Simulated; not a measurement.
Zinc-blende AlAs, relaxed (plane waves) with several semilocal functionals. Each gives its own volume and its own bulk modulus:

```
level          V0 (Å³/atom)  bulk modulus B0 (GPa)   ln V0   ln B0
-------------  ------------  ---------------------  ------  ------
PBEsol-D3(BJ)        22.230                  76.64  3.1014  4.3391
LDA                  22.296                  75.46  3.1044  4.3236
PBE-D4               22.712                  73.47  3.1229  4.2969
PBEsol               22.842                  72.14  3.1286  4.2786
revPBE               23.894                  64.37  3.1736  4.1646
RPBE                 24.035                  63.39  3.1795  4.1493
```

### Question
Fit a straight line to ln B0 against ln V0. What does it predict for rVV10, whose volume is 23.787 Å³/atom?

### Answer
With x = ln V0 and y = ln B0: means 3.13507 and 4.25868; Σ(Δx Δy) = -0.01378, Σ(Δx²) = 0.005723, so the slope is -2.41. At x = 3.1691 the line gives y = 4.25868 + (-2.41) × (3.1691 − 3.13507) = 4.1767, or 65.15 GPa. The run with rVV10 gives 65.09 GPa, -0.1 % from the line. The rows used scatter about it by up to 0.9 %, while the largest value lies 21 % above the smallest.

Measured: 75 GPa (measured, 0 K value with the zero-point phonon effect removed; as tabulated in Mejia-Rodriguez and Trickey (2018), arXiv:1807.09216).

The program's density-functional and Hartree–Fock values are scalar-relativistic unless marked +SOC, with PAW data made under PBE.

The program is an electronic-structure code.
